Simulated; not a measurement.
**AlBH₂ (triplet): correlated methods under varied settings at distance B1–H3 = 1.894 Å**

What do other methods and options give for AlBH₂ (triplet) at this geometry, and how long do they take?

The runs use an electronic-structure code, Gaussian basis; the settings change from run to run.

16 further runs of the same task are left out: 1 for a mislabelled method, 12 that didn't finish, 3 set aside as unsound or not needed.

### 1 What is computed

The geometry derives from a PBE0/def2-TZVP stationary point (not a proven minimum). One bond is set to the value named and the two fragments are kept rigid.

4 atoms, charge 0, spin multiplicity 3.

Atoms are counted from 1 here; the program's logs count them from 0.

Bond lengths: B1–Al2 2.058 Å, B1–H4 1.195 Å. Angles: Al2–B1–H4 115.6°.

### 2 CCSDT(Q) on UHF/6-31G

The input, in.yaml:

```yaml
crystal:
  periodic: [false, false, false]
  atoms:
    - {symbol: B, position_ang: [0.000000, -0.015952, 1.361233]}
    - {symbol: Al, position_ang: [0.000000, -0.015952, -0.697044]}
    - {symbol: H, position_ang: [0.000000, 1.691666, 2.180547]}
    - {symbol: H, position_ang: [0.000000, -1.093564, 1.878271]}
basis:
  gaussian: {orbitals: 6-31G}
magnetization: {spin_polarized: true, initial_magnetization: 2}
correlation: {method: ccsdt_q, electrons: outside_noble_gas}
scf: {lower_state_search: off}
output: {forces: true}
```

Run with:

```console
dft run in.yaml --threads 1 --pin off --events-out ev --progress --plain --max-ram 2393MiB
```

The log of the run (excerpt; [...] marks lines left out):

```text
Functional definition: HF
  name "HF"
  cite "Fock, Z. Phys. 61, 126 (1930) doi:10.1007/BF01340294"
  parent pbe
[...]
566 factors; integrals over basis functions are off by at most 2.3e-7 eV
[...]
mean field -7280.54106317 eV, -267.5549491436 hartree, gradient 2.5e-6 eV, S^2 2.223728; 0 other end points of the search recorded, 0 dependent functions left out
6 core orbitals not correlated: weight in the atoms' cores, before any rotation towards them, 1.000 or more for the frozen orbitals, at most 0.000 for the correlated occupied ones
reference -7280.54106317 eV, -267.5549491436 hartree; 5, 3 occupied and 15, 17 virtual orbitals, 566 factors
second order -2.08693623 eV of doubles, -0.00000000 eV of singles
cycle   1  -2.54697003 eV  change   -4.6e-1 eV  update   9.3e-2
[...]
cycle  24  -3.28630336 eV  change    2.1e-7 eV  update   2.6e-7
perturbative correction -0.00619837 eV, -0.0002277859 hartree
[...]
Total energy: -7283.83356490 eV, -267.6759463505 hartree
Atom 0 at     0.000000    -0.015952     1.361233 Å, force     0.000000     2.586294     1.243750 eV/Å
Atom 1 at     0.000000    -0.015952    -0.697044 Å, force    -0.000000     0.248783    -0.501871 eV/Å
Atom 2 at     0.000000     1.691666     2.180547 Å, force     0.000000    -2.760787    -1.296799 eV/Å
Atom 3 at     0.000000    -1.093564     1.878271 Å, force     0.000000    -0.074289     0.554920 eV/Å
Dipole moment:    -0.000000    -0.139598    -0.484544 e Å
Checks for a lower state left out: starts, cluster_reference, orbital_swaps, neighbouring_geometries, increment
```

It took 13 s on 1 thread of Arm Neoverse V1, shared host.

From the report: ⟨S²⟩ of the determinant 2.224 (pure triplet: 2.00); correlation -3.2925 eV; T1 0.070; largest double amplitude 0.12.

### 3 CCSDT(Q)/B on ROHF/6-31G

in.yaml: that of step 2 with these lines changed.

```diff
@@ -9,5 +9,3 @@
   gaussian: {orbitals: 6-31G}
-magnetization: {spin_polarized: true, initial_magnetization: 2}
-correlation: {method: ccsdt_q, electrons: outside_noble_gas}
-scf: {lower_state_search: off}
-output: {forces: true}
+magnetization: {spin_polarized: false, initial_magnetization: 2}
+correlation: {method: ccsdt_q_b, electrons: outside_noble_gas, diis_vectors: 2}
```

Same command.

The log of the run (excerpt; [...] marks lines left out):

```text
Functional definition: HF
  name "HF"
  cite "Fock, Z. Phys. 61, 126 (1930) doi:10.1007/BF01340294"
  parent pbe
[...]
566 factors; integrals over basis functions are off by at most 2.3e-7 eV
[...]
mean field -7280.41849054 eV, -267.5504446823 hartree, gradient 2.9e-6 eV, S^2 2.000000; 10 other end points of the search recorded, 0 dependent functions left out
[...]
determinant -7280.41849054 eV, -267.5504446823 hartree, with singles and doubles -7283.65716373 eV, -267.6694637269 hartree
determinant -7279.47639004 eV, -267.5158231277 hartree, with singles and doubles -7282.25703351 eV, -267.6180098905 hartree
determinant -7277.54635010 eV, -267.4448954680 hartree, with singles and doubles -7281.17635173 eV, -267.5782955675 hartree
determinant -7277.15452830 eV, -267.4304962824 hartree, with singles and doubles -7280.28308422 eV, -267.5454685919 hartree
determinant -7276.92502215 eV, -267.4220620869 hartree, with singles and doubles -7280.71959736 eV, -267.5615101539 hartree
6 core orbitals not correlated: weight in the atoms' cores, before any rotation towards them, 1.000 or more for the frozen orbitals, at most 0.000 for the correlated occupied ones
reference -7280.41849054 eV, -267.5504446823 hartree; 5, 3 occupied and 15, 17 virtual orbitals, 566 factors
second order -2.26491712 eV of doubles, -0.02487389 eV of singles
cycle   1  -2.76511318 eV  change   -4.7e-1 eV  update   9.8e-2
[...]
cycle  27  -3.40783528 eV  change    5.1e-7 eV  update   8.8e-7
perturbative correction -0.00595349 eV, -0.0002187866 hartree
Total energy: -7283.83227930 eV, -267.6758991054 hartree
```

Run time: 4 s. Hardware: 1 thread of Arm Neoverse V1, shared host.

From the report: correlation -3.4138 eV; T1 0.063; largest double amplitude 0.11.

### 4 NEVPT2(6,5)/6-31G

in.yaml: that of step 3 with these lines changed.

```diff
@@ -8,4 +8,6 @@
 basis:
-  gaussian: {orbitals: 6-31G}
+  gaussian: {orbitals: 6-31G, point_charges: [{charge: 1.00, position_ang: [2.677, 0.966, 0.929]}]}
 magnetization: {spin_polarized: false, initial_magnetization: 2}
-correlation: {method: ccsdt_q_b, electrons: outside_noble_gas, diis_vectors: 2}
+correlation: {method: sc_nevpt2, electrons: valence, active_space: {window: {electrons: 6, orbitals: 5}, states: [{multiplicity: 3, weights: [1, 0.5, 1, 1]}, {multiplicity: 5, weights: [1]}], root: 2}}
+accuracy: high
+output: {forces: true}
```

Same command.

The log of the run (excerpt; [...] marks lines left out):

```text
Functional definition: HF
  name "HF"
  cite "Fock, Z. Phys. 61, 126 (1930) doi:10.1007/BF01340294"
  parent pbe
[...]
600 factors; integrals over basis functions are off by at most 3.7e-9 eV
[...]
mean field -7281.14381044 eV, -267.5770996973 hartree, gradient 2.2e-8 eV, S^2 2.000000; 2 other end points of the search recorded, 0 dependent functions left out
reference -7281.14381044 eV, -267.5770996973 hartree; 11, 9 occupied and 15, 17 virtual orbitals, 600 factors
state -7281.59653898 eV, -267.5937371641 hartree
state -7278.91533288 eV, -267.4952046573 hartree
state -7278.71070766 eV, -267.4876848193 hartree
state -7278.13090041 eV, -267.4663772958 hartree
state -7281.59653898 eV, -267.5937371641 hartree; corrected -7283.66979524 eV, -267.6699279265 hartree
state -7278.91533288 eV, -267.4952046573 hartree; corrected -7280.92936397 eV, -267.5692189346 hartree
state -7278.71070766 eV, -267.4876848193 hartree; corrected -7280.76811289 eV, -267.5632930669 hartree
state -7278.13090041 eV, -267.4663772958 hartree; corrected -7280.36082222 eV, -267.5483254107 hartree
state -7278.38237904 eV, -267.4756189649 hartree
state -7278.38237904 eV, -267.4756189649 hartree; corrected -7280.29869921 eV, -267.5460424324 hartree
[...]
Total energy: -7280.76811289 eV, -267.5632930669 hartree
Atom 0 at     0.000000    -0.015952     1.361233 Å, force     1.158281    -0.043218    -1.193565 eV/Å
Atom 1 at     0.000000    -0.015952    -0.697044 Å, force     0.224642     0.708030     0.489037 eV/Å
Atom 2 at     0.000000     1.691666     2.180547 Å, force    -0.455090    -0.491935    -0.092578 eV/Å
Atom 3 at     0.000000    -1.093564     1.878271 Å, force    -0.025714     0.437974     0.968421 eV/Å
Dipole moment:    -0.595928    -0.023993    -0.255228 e Å
```

Run time: 1.4 s. Hardware: 1 thread of Arm Neoverse V1, shared host.

From the report: 100 determinants; active occupations (of the averaged states) 1.99, 1.42, 1.03, 1.00, 0.56.

### 5 BCCD on ROHF/def2-SVPD

The input, in.yaml:

```yaml
crystal:
  periodic: [false, false, false]
  atoms:
    - {symbol: B, position_ang: [0.000000, -0.015952, 1.361233]}
    - {symbol: Al, position_ang: [0.000000, -0.015952, -0.697044]}
    - {symbol: H, position_ang: [0.000000, 1.691666, 2.180547]}
    - {symbol: H, position_ang: [0.000000, -1.093564, 1.878271]}
basis:
  gaussian: {orbitals: def2-SVPD, point_charges: [{charge: 1.00, position_ang: [4.032, 0.754, -0.378]}]}
magnetization: {spin_polarized: false, initial_magnetization: 2}
correlation: {method: bccd, electrons: outside_noble_gas}
output: {forces: true}
```

The command is unchanged.

The log of the run (excerpt; [...] marks lines left out):

```text
Functional definition: HF
  name "HF"
  cite "Fock, Z. Phys. 61, 126 (1930) doi:10.1007/BF01340294"
  parent pbe
[...]
571 factors; integrals over basis functions are off by at most 1.2e-3 eV
[...]
mean field -7278.95690794 eV, -267.4967325127 hartree, gradient 2.5e-6 eV, S^2 2.000000; 7 other end points of the search recorded, 0 dependent functions left out
[...]
determinant -7278.95690794 eV, -267.4967325127 hartree, with singles and doubles -7283.55998254 eV, -267.6658923842 hartree
determinant -7277.58742911 eV, -267.4464050938 hartree, with singles and doubles -7281.83825049 eV, -267.6026198983 hartree
determinant -7276.22392377 eV, -267.3962971967 hartree, with singles and doubles -7280.66581165 eV, -267.5595335656 hartree
determinant -7275.80956410 eV, -267.3810697597 hartree, with singles and doubles -7280.85985317 eV, -267.5666644599 hartree
6 core orbitals not correlated: weight in the atoms' cores, before any rotation towards them, 1.000 or more for the frozen orbitals, at most 0.000 for the correlated occupied ones
reference -7278.95690794 eV, -267.4967325127 hartree; 5, 3 occupied and 49, 51 virtual orbitals, 571 factors
second order -3.51685637 eV of doubles, -0.03777504 eV of singles
cycle   1  -4.58759347 eV  change   -1.5e-1 eV  update   3.5e-2
[...]
cycle  17  -4.59385891 eV  change   -2.3e-7 eV  update   4.3e-7
[...]
Total energy: -7283.55076685 eV, -267.6655537137 hartree
Atom 0 at     0.000000    -0.015952     1.361233 Å, force     0.242801     3.014800     1.260218 eV/Å
Atom 1 at     0.000000    -0.015952    -0.697044 Å, force     0.087372     0.240357    -0.259413 eV/Å
Atom 2 at     0.000000     1.691666     2.180547 Å, force    -0.009553    -3.168811    -1.521007 eV/Å
Atom 3 at     0.000000    -1.093564     1.878271 Å, force    -0.011412    -0.026304     0.434829 eV/Å
Dipole moment:    -0.537127    -0.209550    -0.378537 e Å
```

It took 10 s on 1 thread of Arm Neoverse V1, shared host; peak memory 0.31 GiB.

From the report: correlation -4.5939 eV; largest double amplitude 0.05.

### 6 BCCD(T) on ROHF/6-31++G**

in.yaml: that of step 5 with these lines changed.

```diff
@@ -8,5 +8,5 @@
 basis:
-  gaussian: {orbitals: def2-SVPD, point_charges: [{charge: 1.00, position_ang: [4.032, 0.754, -0.378]}]}
+  gaussian: {orbitals: "6-31++G**"}
 magnetization: {spin_polarized: false, initial_magnetization: 2}
-correlation: {method: bccd, electrons: outside_noble_gas}
+correlation: {method: bccd_t, electrons: outside_noble_gas}
 output: {forces: true}
```

The command is unchanged.

The log of the run (excerpt; [...] marks lines left out):

```text
Functional definition: HF
  name "HF"
  cite "Fock, Z. Phys. 61, 126 (1930) doi:10.1007/BF01340294"
  parent pbe
[...]
459 factors; integrals over basis functions are off by at most 1.3e-3 eV
[...]
mean field -7280.92376260 eV, -267.5690130882 hartree, gradient 2.3e-6 eV, S^2 2.000000; 12 other end points of the search recorded, 0 dependent functions left out
[...]
determinant -7280.92376260 eV, -267.5690130882 hartree, with singles and doubles -7285.39594511 eV, -267.7333627641 hartree
determinant -7280.04005535 eV, -267.5365374456 hartree, with singles and doubles -7284.02788815 eV, -267.6830875979 hartree
determinant -7278.09247068 eV, -267.4649650292 hartree, with singles and doubles -7282.95925882 eV, -267.6438161946 hartree
determinant -7277.97617742 eV, -267.4606913306 hartree, with singles and doubles -7282.83319173 eV, -267.6391833146 hartree
[...]
6 core orbitals not correlated: weight in the atoms' cores, before any rotation towards them, 1.000 or more for the frozen orbitals, at most 0.000 for the correlated occupied ones
reference -7280.92376260 eV, -267.5690130882 hartree; 5, 3 occupied and 43, 45 virtual orbitals, 459 factors
second order -3.45589138 eV of doubles, -0.04457417 eV of singles
cycle   1  -4.45280749 eV  change   -1.4e-2 eV  update   2.1e-2
[...]
cycle  18  -4.44718535 eV  change    8.3e-8 eV  update   2.6e-7
perturbative correction -0.21641621 eV, -0.0079531491 hartree
[...]
Total energy: -7285.58736416 eV, -267.7403972843 hartree
Atom 0 at     0.000000    -0.015952     1.361233 Å, force    -0.000000     2.492251     1.117465 eV/Å
Atom 1 at     0.000000    -0.015952    -0.697044 Å, force     0.000000     0.210096    -0.009620 eV/Å
Atom 2 at     0.000000     1.691666     2.180547 Å, force     0.000000    -2.977622    -1.408696 eV/Å
Atom 3 at     0.000000    -1.093564     1.878271 Å, force     0.000000     0.275275     0.300851 eV/Å
Dipole moment:    -0.000000    -0.153440    -0.534916 e Å
```

Run time: 11 s. Hardware: 1 thread of Arm Neoverse V1, shared host; peak memory 0.25 GiB.

From the report: correlation -4.6636 eV; largest double amplitude 0.06.

### 7 The runs in one table

Where basis and cores are those of an earlier FCI/6-31G run (-7283.8345 eV), and the state is the same kind, the miss against it is given.

| level | correlated | functions | energy (eV) | from FCI (meV) | time |
| --- | --- | --- | --- | --- | --- |
| CCSDT(Q) on UHF/6-31G | outside noble gas | 26 | -7283.8336 | 1.0 | 13 s |
| CCSDT(Q)/B on ROHF/6-31G | outside noble gas | 26 | -7283.8323 | 2.2 | 4 s |
| NEVPT2(6,5)/6-31G (excited root 2 of an average, beside a point charge) | valence | 26 | -7280.7681 |  | 1.4 s |
| BCCD on ROHF/def2-SVPD (beside a point charge) | outside noble gas | 60 | -7283.5508 |  | 10 s |
| BCCD(T) on ROHF/6-31++G** | outside noble gas | 54 | -7285.5874 |  | 11 s |

### 8 Results

| quantity | value |
| --- | --- |
| runs | 5 |
| quickest | NEVPT2(6,5)/6-31G (excited root 2 of an average, beside a point charge), 1.4 s |
| slowest | CCSDT(Q) on UHF/6-31G, 13 s |

Total energies in different bases, with other cores or another treatment of relativity can't be set against each other. CCSDT(Q) on UHF/6-31G took 9 times as long as NEVPT2(6,5)/6-31G (excited root 2 of an average, beside a point charge); the jobs differ in more than the method. Among the correlated runs with a miss given, it spans +1 to +2 meV.
